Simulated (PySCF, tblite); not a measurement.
**hydrogen isocyanide (CHN): isotopologues and vibrational averages**

How do isotopes change the rotational constants and shieldings of hydrogen isocyanide (CHN) (`[C-]#[NH+]`)?

Programs: PySCF 2.14.0 with density-fitted response routines of our own, and tblite 0.8.0. All values are computed, except where a source is named. Atoms count from 0 throughout.

**Experimental background.**

For gaseous hydrogen isocyanide in its ground vibrational state, the rotational constant B of HN¹³C is 43545.6000 ± 0.0047 MHz (one standard deviation), from a fit that combines the J = 1–0 frequency observed in the dark cloud LDN 1512 with laboratory data [1]. Hyperfine structure in the same astronomical transition gives ¹⁴N quadrupole couplings eQq of 272.5 ± 5.1 kHz for HN¹³C, with the other hyperfine parameters held fixed, and 288.2 ± 7.1 kHz for DNC [1]. An earlier laboratory value for HNC, quoted in the same paper, is 264.5 ± 4.6 kHz, which agrees with that for HN¹³C within the uncertainties [1]. Deuteration alters the zero-point averaging, which may explain part of the higher DNC value. The deuterium coupling in DNC is 265.9 ± 8.3 kHz [1].

A weak emission band near 3650 cm⁻¹, recovered by spectral reconstruction after photolysis of methyl cyanoformate at 193 nm, is tentatively assigned to the N–H stretch [2]. Anharmonicity places this fundamental roughly 170 cm⁻¹ below the harmonic wavenumber. The N–C stretch lies at 2027.6 cm⁻¹ in solid argon at 5 K, with a matrix-site variant at 2023.5 cm⁻¹ that weakens on annealing [4]. Circumstellar HNC around V4334 Sgr absorbs at 21.61 µm [3], a position that matches the bending fundamental, near 460 cm⁻¹.

Sources

[1] "Hyperfine structure in the J = 1-0 transitions of DCO+, DNC, and HN13C: astronomical observations and quantum-chemical calculations" (2009, arXiv:0909.0390)
[2] "Predissociation of methyl cyanoformate: The HCN and HNC channels" (2016, arXiv:1606.06230)
[3] "The infrared view of dust and molecules around V4334 Sgr (Sakurai's Object): a 20-year retrospective" (2020, arXiv:2002.00907)
[4] "Cyanides, Isocyanides, and Hydrides of Zn, Cd and Hg from Metal Atom and HCN Reactions: Matrix Infrared Spectra and Electronic Structure Calculations" (2021, doi:10.1002/cphc.202100011)

The runs below aren't set against these values.

## 1. The starting structure

3 atoms, charge 0, multiplicity 1; geometry from: force field or distance geometry start.

Bonds of the start (Å): C0–N1 1.17, N1–H2 0.96.

## 2. GFN2-xTB relaxation, lowest of a short conformer search

Job settings and geometry (Å):

```
{"job": {"xc": "GFN2-xTB", "basis": "xTB", "kind": "relax"}, "charge": 0, "multiplicity": 1}
C      0.900100     0.506100    -0.010600
N     -0.063200    -0.151800    -0.046000
H     -0.791100    -0.777400     0.006400
```

On the command line:

```
$ OMP_NUM_THREADS=1 python ens_run.py task.json out
```

One launch serves the whole session.

What it wrote:

```text
step      E/eV     max force
  0    -148.86070    2.622
  1    -148.77731    6.335
  2    -148.89551    0.329
  3    -148.89808    0.233
  4    -148.89964    0.186
  5    -148.90373    0.217
  6    -148.90498    0.086
  7    -148.90504    0.029
  8    -148.90506    0.002
```

Gain 0.044 eV; displacement 0.04 Å root mean square.

## 3. Tight optimisation and Hessian

Job settings and geometry (Å):

```
{"job": {"xc": "PBE0", "basis": "pcSseg-2", "grid": 2, "temperatures": [250, 1000], "kind": "geom"}, "charge": 0, "multiplicity": 1}
C      0.895937     0.526055    -0.024810
N     -0.027360    -0.173498    -0.016262
H     -0.822653    -0.775673    -0.009141
```

What it wrote:

```text
step   0  E = -2539.4523709 eV  max force = 0.51136
step   1  E = -2539.4538152 eV  max force = 0.02745
step   2  E = -2539.4538271 eV  max force = 0.00298
step   3  E = -2539.4538272 eV  max force = 0.00007
step   4  E = -2539.4538272 eV  max force = 0.00007
harmonic wavenumbers (cm-1): 502.3 503.0 2123.6 3834.4
```

Wall time 54 s (1 thread of Intel Xeon Platinum 8259CL at 2.50GHz, shared host); peak memory 0.38 GiB.

## 4. Displacements along the modes, parent

Job settings and geometry (Å):

```
{"job": {"xc": "PBE0", "basis": "pcSseg-2", "grid": 2, "temperatures": [250, 1000], "kind": "vib", "mass_numbers": [12, 14, 1]}, "charge": 0, "multiplicity": 1}
C      0.898291     0.527752    -0.024791
N     -0.029098    -0.174629    -0.016334
H     -0.823269    -0.776240    -0.009088
```

What it wrote:

```text
mode    cm-1    km/mol   phi_rrr   E(+)/cm-1  E(-)/cm-1
  1    502.29   146.85       0.5     114.66     114.48
  2    503.02   146.85      -0.1     114.37     114.38
  3   2123.56    71.62    -637.2     360.19     406.03
  4   3834.39   262.67   -2272.5     615.31     778.29
```

Run time: 28 s. Hardware: 1 thread of Intel Xeon Platinum 8259CL at 2.50GHz, shared host; peak memory 0.38 GiB.

## 5. Displacements along the modes, 2H at atom 2

Job settings and geometry (Å):

```
{"job": {"xc": "PBE0", "basis": "pcSseg-2", "grid": 2, "temperatures": [250, 1000], "kind": "vib", "mass_numbers": [12, 14, 2]}, "charge": 0, "multiplicity": 1}
C      0.898291     0.527752    -0.024791
N     -0.029098    -0.174629    -0.016334
H     -0.823269    -0.776240    -0.009088
```

What it wrote:

```text
mode    cm-1    km/mol   phi_rrr   E(+)/cm-1  E(-)/cm-1
  1    395.06    64.80       0.5      81.06      80.94
  2    395.56    64.80       0.1      80.89      80.89
  3   2022.73    32.78     537.1     384.05     345.40
  4   2900.14   216.78   -1125.7     484.42     565.26
```

Run time: 26 s. Hardware: 1 thread of Intel Xeon Platinum 8259CL at 2.50GHz, shared host; peak memory 0.38 GiB.

## 6. Displacements along the modes, 15N at atom 1

Job settings and geometry (Å):

```
{"job": {"xc": "PBE0", "basis": "pcSseg-2", "grid": 2, "temperatures": [250, 1000], "kind": "vib", "mass_numbers": [12, 15, 1]}, "charge": 0, "multiplicity": 1}
C      0.898291     0.527752    -0.024791
N     -0.029098    -0.174629    -0.016334
H     -0.823269    -0.776240    -0.009088
```

What it wrote:

```text
mode    cm-1    km/mol   phi_rrr   E(+)/cm-1  E(-)/cm-1
  1    499.12   147.29       0.5     114.27     114.10
  2    499.84   147.29      -0.1     113.99     113.99
  3   2096.41    71.35    -627.1     355.64     400.76
  4   3821.39   255.73   -2274.2     612.91     776.02
```

Wall time 22 s (1 thread of Intel Xeon Platinum 8259CL at 2.50GHz, shared host); peak memory 0.38 GiB.

## 7. Displacements along the modes, 13C at atom 0, 15N at atom 1

Job settings and geometry (Å):

```
{"job": {"xc": "PBE0", "basis": "pcSseg-2", "grid": 2, "temperatures": [250, 1000], "kind": "vib", "mass_numbers": [13, 15, 1]}, "charge": 0, "multiplicity": 1}
C      0.898291     0.527752    -0.024791
N     -0.029098    -0.174629    -0.016334
H     -0.823269    -0.776240    -0.009088
```

What it wrote:

```text
mode    cm-1    km/mol   phi_rrr   E(+)/cm-1  E(-)/cm-1
  1    498.20   148.51       0.4     114.40     114.22
  2    498.93   148.51       0.1     114.11     114.11
  3   2050.03    68.67     607.0     391.66     347.98
  4   3820.70   254.11   -2277.4     612.69     776.02
```

Run time: 30 s. Hardware: 1 thread of Intel Xeon Platinum 8259CL at 2.50GHz, shared host; peak memory 0.38 GiB.

## 8. Displacements along the modes, 13C at atom 0

Job settings and geometry (Å):

```
{"job": {"xc": "PBE0", "basis": "pcSseg-2", "grid": 2, "temperatures": [250, 1000], "kind": "vib", "mass_numbers": [13, 14, 1]}, "charge": 0, "multiplicity": 1}
C      0.898291     0.527752    -0.024791
N     -0.029098    -0.174629    -0.016334
H     -0.823269    -0.776240    -0.009088
```

What it wrote:

```text
mode    cm-1    km/mol   phi_rrr   E(+)/cm-1  E(-)/cm-1
  1    501.38   148.06       0.5     114.78     114.60
  2    502.11   148.06      -0.1     114.49     114.49
  3   2077.95    69.06    -617.4     352.65     397.08
  4   3833.61   260.94   -2276.1     615.06     778.30
```

Wall time 25 s (1 thread of Intel Xeon Platinum 8259CL at 2.50GHz, shared host); peak memory 0.38 GiB.

## 9. Displacements along the modes, 15N at atom 1, 2H at atom 2

Job settings and geometry (Å):

```
{"job": {"xc": "PBE0", "basis": "pcSseg-2", "grid": 2, "temperatures": [250, 1000], "kind": "vib", "mass_numbers": [12, 15, 2]}, "charge": 0, "multiplicity": 1}
C      0.898291     0.527752    -0.024791
N     -0.029098    -0.174629    -0.016334
H     -0.823269    -0.776240    -0.009088
```

What it wrote:

```text
mode    cm-1    km/mol   phi_rrr   E(+)/cm-1  E(-)/cm-1
  1    391.01    64.92       0.5      80.40      80.28
  2    391.52    64.92       0.1      80.23      80.23
  3   2006.78    34.96     535.3     381.12     342.60
  4   2874.19   207.38   -1155.8     478.73     561.72
```

Wall time 26 s (1 thread of Intel Xeon Platinum 8259CL at 2.50GHz, shared host); peak memory 0.38 GiB.

## 10. Displacements along the modes, 13C at atom 0, 2H at atom 2

Job settings and geometry (Å):

```
{"job": {"xc": "PBE0", "basis": "pcSseg-2", "grid": 2, "temperatures": [250, 1000], "kind": "vib", "mass_numbers": [13, 14, 2]}, "charge": 0, "multiplicity": 1}
C      0.898291     0.527752    -0.024791
N     -0.029098    -0.174629    -0.016334
H     -0.823269    -0.776240    -0.009088
```

What it wrote:

```text
mode    cm-1    km/mol   phi_rrr   E(+)/cm-1  E(-)/cm-1
  1    393.90    65.75       0.5      81.04      80.92
  2    394.40    65.75       0.1      80.87      80.86
  3   1981.39    33.35     523.9     376.12     338.42
  4   2894.61   211.90   -1155.7     482.42     565.41
```

It took 25 s on 1 thread of Intel Xeon Platinum 8259CL at 2.50GHz, shared host; peak memory 0.39 GiB.

## 11. Vibrational averages by isotopologue

Job settings and geometry (Å):

```
{"job": {"xc": "PBE0", "basis": "pcSseg-2", "grid": 2, "temperatures": [250, 1000], "kind": "iso"}, "charge": 0, "multiplicity": 1}
C      0.898291     0.527752    -0.024791
N     -0.029098    -0.174629    -0.016334
H     -0.823269    -0.776240    -0.009088
```

What it wrote:

```text
parent
  Be/MHz None 45830.626 45830.626
  B0/MHz None 45664.366 45664.366
  ZPE/cm-1 3481.6
  <sigma>(0 K)/ppm -5.526 85.410 27.009
2H at atom 2
  Be/MHz None 38459.172 38459.172
  B0/MHz None 38394.186 38394.186
  ZPE/cm-1 2856.7
  <sigma>(0 K)/ppm -3.998 86.159 27.228
15N at atom 1
  Be/MHz None 44929.199 44929.199
  B0/MHz None 44762.021 44762.021
  ZPE/cm-1 3458.4
  <sigma>(0 K)/ppm -5.457 85.459 27.012
13C at atom 0, 15N at atom 1
  Be/MHz None 43106.194 43106.194
  B0/MHz None 42946.984 42946.984
  ZPE/cm-1 3433.9
  <sigma>(0 K)/ppm -5.418 85.503 27.013
13C at atom 0
  Be/MHz None 44025.135 44025.135
  B0/MHz None 43866.611 43866.611
  ZPE/cm-1 3457.5
  <sigma>(0 K)/ppm -5.488 85.453 27.009
15N at atom 1, 2H at atom 2
  Be/MHz None 37952.973 37952.973
  B0/MHz None 37884.454 37884.454
  ZPE/cm-1 2831.8
  <sigma>(0 K)/ppm -3.914 86.214 27.232
13C at atom 0, 2H at atom 2
  Be/MHz None 36979.636 36979.636
  B0/MHz None 36917.867 36917.867
  ZPE/cm-1 2832.2
  <sigma>(0 K)/ppm -3.955 86.204 27.229
```

Rotational constants (MHz) at equilibrium and in the ground state:

| isotopologue | Be | B0 | zero-point change (cm⁻¹) |
| --- | --- | --- | --- |
| parent | 45830.6 | 45664.4 | 0.0 |
| 2H at atom 2 | 38459.2 | 38394.2 | -624.9 |
| 15N at atom 1 | 44929.2 | 44762.0 | -23.2 |
| 13C at atom 0, 15N at atom 1 | 43106.2 | 42947.0 | -47.7 |
| 13C at atom 0 | 44025.1 | 43866.6 | -24.1 |
| 15N at atom 1, 2H at atom 2 | 37953.0 | 37884.5 | -649.9 |
| 13C at atom 0, 2H at atom 2 | 36979.6 | 36917.9 | -649.5 |

Shieldings of the first species (ppm): at equilibrium, the vibrational parts at 0 K, and the averages:

| atom | equilibrium | anharmonic | harmonic | 0 K | 250 K | 1000 K |
| --- | --- | --- | --- | --- | --- | --- |
| C0 | 3.18 | -1.89 | -6.81 | -5.53 | -6.60 | -21.93 |
| N1 | 90.69 | -1.46 | -3.81 | 85.41 | 84.95 | 78.80 |
| H2 | 27.89 | 0.57 | -1.46 | 27.01 | 26.94 | 26.05 |

Isotope effects on the shieldings at 0 K (ppb; positive means more shielded):

| atom | 2H at atom 2 | 15N at atom 1 | 13C at atom 0, 15N at atom 1 | 13C at atom 0 | 15N at atom 1, 2H at atom 2 | 13C at atom 0, 2H at atom 2 |
| --- | --- | --- | --- | --- | --- | --- |
| C0 | 1528 | 69 | 108 | 38 | 1612 | 1571 |
| N1 | 749 | 50 | 93 | 43 | 804 | 794 |
| H2 | 219 | 3 | 4 | 1 | 224 | 220 |

## 12. Tight optimisation and Hessian, xc revPBE; basis aug-cc-pVDZ

Job settings and geometry (Å):

```
{"job": {"xc": "revPBE", "basis": "aug-cc-pVDZ", "grid": 2, "temperatures": [250, 1000], "j": false, "kind": "geom"}, "charge": 0, "multiplicity": 1}
C      0.895937     0.526055    -0.024810
N     -0.027360    -0.173498    -0.016262
H     -0.822653    -0.775673    -0.009141
```

What it wrote:

```text
step   0  E = -2541.2642042 eV  max force = 2.78662
step   1  E = -2541.3210359 eV  max force = 0.16455
step   2  E = -2541.3213153 eV  max force = 0.02015
step   3  E = -2541.3213179 eV  max force = 0.00073
step   4  E = -2541.3213179 eV  max force = 0.00073
step   5  E = -2541.3213179 eV  max force = 0.00002
harmonic wavenumbers (cm-1): 410.8 411.3 2004.4 3686.9
```

It took 32 s on 1 thread of Intel Xeon Platinum 8259CL at 2.50GHz, shared host; peak memory 0.32 GiB.

## 13. Displacements along the modes, xc revPBE; basis aug-cc-pVDZ; parent

Job settings and geometry (Å):

```
{"job": {"xc": "revPBE", "basis": "aug-cc-pVDZ", "grid": 2, "temperatures": [250, 1000], "j": false, "kind": "vib", "mass_numbers": [12, 14, 1]}, "charge": 0, "multiplicity": 1}
C      0.916303     0.541396    -0.024957
N     -0.032236    -0.177006    -0.016302
H     -0.838143    -0.787507    -0.008954
```

What it wrote:

```text
mode    cm-1    km/mol   phi_rrr   E(+)/cm-1  E(-)/cm-1
  1    410.80   129.72       3.9     108.16     107.90
  2    411.26   129.72       0.9     107.91     107.86
  3   2004.45    74.15     633.9     384.53     338.93
  4   3686.91   178.69    2306.7     753.23     587.73
```

It took 14 s on 1 thread of Intel Xeon Platinum 8259CL at 2.50GHz, shared host; peak memory 0.32 GiB.

## 14. Displacements along the modes, xc revPBE; basis aug-cc-pVDZ; 2H at atom 2

Job settings and geometry (Å):

```
{"job": {"xc": "revPBE", "basis": "aug-cc-pVDZ", "grid": 2, "temperatures": [250, 1000], "j": false, "kind": "vib", "mass_numbers": [12, 14, 2]}, "charge": 0, "multiplicity": 1}
C      0.916303     0.541396    -0.024957
N     -0.032236    -0.177006    -0.016302
H     -0.838143    -0.787507    -0.008954
```

What it wrote:

```text
mode    cm-1    km/mol   phi_rrr   E(+)/cm-1  E(-)/cm-1
  1    323.05    56.80       2.3      72.51      72.36
  2    323.35    56.80       0.4      72.37      72.35
  3   1911.49    40.59     537.5     364.10     325.42
  4   2785.35   159.37    1164.5     546.15     462.49
```

It took 16 s on 1 thread of Intel Xeon Platinum 8259CL at 2.50GHz, shared host; peak memory 0.32 GiB.

## 15. Vibrational averages by isotopologue, second settings

Job settings and geometry (Å):

```
{"job": {"xc": "revPBE", "basis": "aug-cc-pVDZ", "grid": 2, "temperatures": [250, 1000], "j": false, "kind": "iso"}, "charge": 0, "multiplicity": 1}
C      0.916303     0.541396    -0.024957
N     -0.032236    -0.177006    -0.016302
H     -0.838143    -0.787507    -0.008954
```

What it wrote:

```text
parent
  Be/MHz None 43901.923 43901.923
  B0/MHz None 43738.891 43738.891
  ZPE/cm-1 3256.7
  <sigma>(0 K)/ppm 19.953 106.385 26.332
2H at atom 2
  Be/MHz None 36888.679 36888.679
  B0/MHz None 36841.614 36841.614
  ZPE/cm-1 2671.6
  <sigma>(0 K)/ppm 21.625 107.197 26.547
```

Run time: 64 s. Hardware: 1 thread of Intel Xeon Platinum 8259CL at 2.50GHz, shared host; peak memory 0.39 GiB. This counts the runs that the step sums up.

Rotational constants (MHz) at equilibrium and in the ground state:

| isotopologue | Be | B0 | zero-point change (cm⁻¹) |
| --- | --- | --- | --- |
| parent | 43901.9 | 43738.9 | 0.0 |
| 2H at atom 2 | 36888.7 | 36841.6 | -585.1 |

Shieldings of the first species (ppm): at equilibrium, the vibrational parts at 0 K, and the averages:

| atom | equilibrium | anharmonic | harmonic | 0 K | 250 K | 1000 K |
| --- | --- | --- | --- | --- | --- | --- |
| C0 | 29.16 | -2.03 | -7.18 | 19.95 | 17.91 | -4.08 |
| N1 | 111.98 | -1.90 | -3.70 | 106.39 | 105.49 | 96.17 |
| H2 | 27.18 | 0.72 | -1.56 | 26.33 | 26.23 | 25.18 |

Isotope effects on the shieldings at 0 K (ppb; positive means more shielded):

| atom | 2H at atom 2 |
| --- | --- |
| C0 | 1672 |
| N1 | 812 |
| H2 | 216 |

## 16. Outcome

| quantity | value |
| --- | --- |
| point group | C∞v |
| B0 of the first species | 45664.4 MHz |
| zero-point energy | 3482 cm⁻¹ |
| zero-point change of σ(C0) | -8.70 ppm |

What this shows: Zero-point motion changes the shielding of C0 most, by -8.70 ppm. 
